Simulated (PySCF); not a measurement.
**C2H5Mg (SMILES C[CH2][Mg]): UB2PLYP/def2-SVP**

Aim: the vertical ionisation energy of C2H5Mg at UB2PLYP/def2-SVP, from 2 runs. The job is set up through a Python script.

Program for the calculation: PySCF 2.14.0.

## Step 1: The structure to begin with

The species is C2H5Mg (8 atoms), meant as a doublet with charge 0. SMILES: `C[CH2][Mg]`. The shape is that of a PBE0-D4/def2-TZVP optimisation.

Bond lengths: C1–C2 1.523 Å, C2–Mg3 2.144 Å, C1–H4 1.098 Å, C1–H5 1.094 Å, C1–H6 1.094 Å, C2–H7 1.097 Å, C2–H8 1.096 Å. Some angles: C1–C2–Mg3 115.2°, C1–C2–H7 111.1°, C1–C2–H8 111.1°, Mg3–C2–H7 106.2°, Mg3–C2–H8 106.2°, C2–C1–H4 112.4°, C2–C1–H5 112.1°, C2–C1–H6 112.1°, H7–C2–H8 106.5°, H4–C1–H5 106.6°.

## Step 2: A single-point energy at UB2PLYP/def2-SVP

File run.py:

```python
from pyscf import gto, dft, mp

system = gto.M(
    atom='''
C     -0.952422     1.103789    -0.507202
C      0.589784    -1.206401     0.249255
Mg     4.036455    -0.409693     2.222507
H     -2.695505     0.596776    -1.510269
H      0.103179     2.366693    -1.759335
H     -1.520663     2.229310     1.132135
H      1.118718    -2.325686    -1.412381
H     -0.505502    -2.463069     1.479656
''',
    max_memory=1860,
    basis='def2-svp',
    unit='bohr',
    verbose=4,
    spin=1,
)

mf = dft.UKS(system)
mf.xc = '0.53*HF + 0.47*B88, 0.73*LYP'
mf.grids.level = 0
mf.conv_tol = 1e-10
mf.kernel()
if not mf.converged:
    mf = mf.newton().run(mf.mo_coeff, mf.mo_occ)

pt = mp.MP2(mf, frozen=3).run()
e_final = mf.e_tot + 0.27 * pt.e_corr
print('PT2 part  %.8f' % (0.27 * pt.e_corr))
print('E = %.10f Eh' % e_final)
```

Launch:

```bash
OMP_NUM_THREADS=1 python run.py
```

Output:

```text
PySCF version 2.14.0

[INPUT] num. atoms = 8
[INPUT] num. electrons = 29
[INPUT] charge = 0
[INPUT] spin (= nelec alpha-beta = 2S) = 1
[INPUT] symmetry False subgroup None
[INPUT] Mole.unit = bohr
[INPUT] Symbol           X                Y                Z      unit          X                Y                Z       unit  Magmom
[INPUT]  1 C     -0.504000017579   0.584099984464  -0.268399739733 AA   -0.952422000000   1.103789000000  -0.507202000000 Bohr   0.0
[INPUT]  2 C      0.312100252165  -0.638399916431   0.131900065708 AA    0.589784000000  -1.206401000000   0.249255000000 Bohr   0.0
[INPUT]  3 Mg     2.135999998904  -0.216800199073   1.176100055510 AA    4.036455000000  -0.409693000000   2.222507000000 Bohr   0.0
[INPUT]  4 H     -1.426399817921   0.315800259224  -0.799199937159 AA   -2.695505000000   0.596776000000  -1.510269000000 Bohr   0.0
[INPUT]  5 H      0.054599975446   1.252400000844  -0.930999988374 AA    0.103179000000   2.366693000000  -1.759335000000 Bohr   0.0
[INPUT]  6 H     -0.804700205089   1.179700048076   0.599100041685 AA   -1.520663000000   2.229310000000   1.132135000000 Bohr   0.0
[INPUT]  7 H      0.592000071046  -1.230700030956  -0.747399838336 AA    1.118718000000  -2.325686000000  -1.412381000000 Bohr   0.0
[INPUT]  8 H     -0.267500138474  -1.303399983724   0.783000235201 AA   -0.505502000000  -2.463069000000   1.479656000000 Bohr   0.0

nuclear repulsion = 76.8076663057035
number of shells = 35
number of NR pGTOs = 119
number of NR cGTOs = 71
basis = def2-svp
ecp = {}

******** <class 'pyscf.dft.uks.UKS'> ********
method = UKS
initial guess = minao
damping factor = 0
level_shift factor = 0
DIIS = <class 'pyscf.scf.diis.CDIIS'>
diis_start_cycle = 1
diis_space = 8
diis_damp = 0
SCF conv_tol = 1e-10
SCF conv_tol_grad = None
SCF max_cycles = 50
direct_scf = True
direct_scf_tol = 1e-13
number electrons alpha = 15  beta = 14
XC library pyscf.dft.libxc version 7.0.0
    S. Lehtola, C. Steigemann, M. J.T. Oliveira, and M. A.L. Marques.,  SoftwareX 7, 1–5 (2018)
XC functionals = 0.53*HF + 0.47*B88, 0.73*LYP
    A. D. Becke.,  Phys. Rev. A 38, 3098 (1988)
    C. Lee, W. Yang, and R. G. Parr.,  Phys. Rev. B 37, 785 (1988)
    B. Miehlich, A. Savin, H. Stoll, and H. Preuss.,  Chem. Phys. Lett. 157, 200 (1989)
radial grids:
    Treutler-Ahlrichs [JCP 102, 346 (1995); DOI:10.1063/1.469408] (M4) radial grids

becke partition: Becke, JCP 88, 2547 (1988); DOI:10.1063/1.454033
pruning grids: <function nwchem_prune>
grids dens level: 0
symmetrized grids: False
atomic radii adjust function: <function treutler_atomic_radii_adjust>
small_rho_cutoff = 0
Set gradient conv threshold to 1e-05
tot grids = 6896
init E= -278.842670846932
[... the frontier-level lines of each cycle are left out ...]

cycle= 1 E= -278.750478825913  delta_E= 0.0922  |g|= 0.198  |ddm|= 1.89
cycle= 2 E= -278.75914856381  delta_E= -0.00867  |g|= 0.189  |ddm|= 0.524
cycle= 3 E= -278.781326467056  delta_E= -0.0222  |g|= 0.0227  |ddm|= 0.23
cycle= 4 E= -278.782231738816  delta_E= -0.000905  |g|= 0.00707  |ddm|= 0.0769
cycle= 5 E= -278.782351222213  delta_E= -0.000119  |g|= 0.00407  |ddm|= 0.0226
cycle= 6 E= -278.782398092034  delta_E= -4.69e-05  |g|= 0.00159  |ddm|= 0.016
cycle= 7 E= -278.782410264353  delta_E= -1.22e-05  |g|= 0.000895  |ddm|= 0.00915
cycle= 8 E= -278.782414016446  delta_E= -3.75e-06  |g|= 0.000288  |ddm|= 0.00687
cycle= 9 E= -278.782414288686  delta_E= -2.72e-07  |g|= 7.31e-05  |ddm|= 0.00203
cycle= 10 E= -278.782414300167  delta_E= -1.15e-08  |g|= 3.09e-05  |ddm|= 0.000329
cycle= 11 E= -278.782414302263  delta_E= -2.1e-09  |g|= 9.86e-06  |ddm|= 0.000111
cycle= 12 E= -278.782414302477  delta_E= -2.14e-10  |g|= 3.3e-06  |ddm|= 5.19e-05
cycle= 13 E= -278.782414302489  delta_E= -1.13e-11  |g|= 9.63e-07  |ddm|= 1.55e-05
Extra cycle  E= -278.78241430249  delta_E= -7.96e-13  |g|= 6.88e-07  |ddm|= 2.56e-06
converged SCF energy = -278.78241430249  <S^2> = 0.76096851  2S+1 = 2.0109386

******** <class 'pyscf.mp.ump2.UMP2'> ********
nocc = (np.int64(12), np.int64(11)), nmo = (68, 68)
frozen orbitals 3
E(UMP2) = -279.172278494741  E_corr = -0.389864192251919
E(SCS-UMP2) = -279.175803159627  E_corr = -0.393388857137521
E_corr(same-spin) = -0.0859017387285947
E_corr(oppo-spin) = -0.303962453523324
PT2 part  -0.10526333
E = -278.8876776344 Eh
```

Wall time 1.4 s (1 thread of Intel Xeon 6975P-C (Granite Rapids), shared host); peak memory 0.17 GiB.

## Step 3: The singlet cation at the same level

File run.py:

```python
from pyscf import gto, dft, mp

molecule = gto.Mole()
molecule.atom = '''
C     -0.952422     1.103789    -0.507202
C      0.589784    -1.206401     0.249255
Mg     4.036455    -0.409693     2.222507
H     -2.695505     0.596776    -1.510269
H      0.103179     2.366693    -1.759335
H     -1.520663     2.229310     1.132135
H      1.118718    -2.325686    -1.412381
H     -0.505502    -2.463069     1.479656
'''
molecule.unit = 'bohr'
molecule.charge = 1
molecule.basis = 'def2-svp'
molecule.spin = 0
molecule.verbose = 3
molecule.max_memory = 1860
molecule.build()

calc0 = dft.RKS(molecule, xc='0.53*HF + 0.47*B88, 0.73*LYP')
calc0.conv_tol = 1e-10
calc0.grids.level = 0
calc0.kernel()
if not calc0.converged:
    calc0 = calc0.newton().run(calc0.mo_coeff, calc0.mo_occ)

pt = mp.MP2(calc0, frozen=3).run()
e_tot = calc0.e_tot + 0.27 * pt.e_corr
print('PT2 part  %.8f' % (0.27 * pt.e_corr))
print('E = %.10f Eh' % e_tot)
```

Launch:

```bash
OMP_NUM_THREADS=1 python run.py
```

Output:

```text
converged SCF energy = -278.545372991735
E(RMP2) = -278.941207714274  E_corr = -0.395834722538721
E(SCS-RMP2) = -278.946187409644  E_corr = -0.40081441790895
PT2 part  -0.10687538
E = -278.6522483668 Eh
```

Wall time 1 s (1 thread of Intel Xeon 6975P-C (Granite Rapids), shared host); peak memory 0.16 GiB.

## Step 4: Outcome

At UB2PLYP/def2-SVP, 3 core orbitals frozen:

| quantity | value |
| --- | --- |
| doublet C2H5Mg: total energy | -278.88768 Eh |
| doublet C2H5Mg: dipole moment (SCF part) | 0.63 D |
| doublet C2H5Mg: HOMO energy (SCF part's orbitals) (highest over α and β) | -5.32 eV |
| doublet C2H5Mg: LUMO energy (SCF part's orbitals) (lowest over α and β) | -1.07 eV |
| doublet C2H5Mg: ⟨S²⟩ | 0.761 |
| singlet cation: total energy | -278.65225 Eh |
| singlet cation: HOMO energy (SCF part's orbitals) | -13.05 eV |
| singlet cation: LUMO energy (SCF part's orbitals) | -7.51 eV |
| singlet cation: HOMO–LUMO gap (SCF part's orbitals) | 5.54 eV |
| vertical ionisation energy (to the singlet cation) | 6.406 eV |

In words: Removing an electron at fixed nuclei costs 6.41 eV (618 kJ/mol). Only the singlet of the ionised species was computed; a triplet could lie lower.
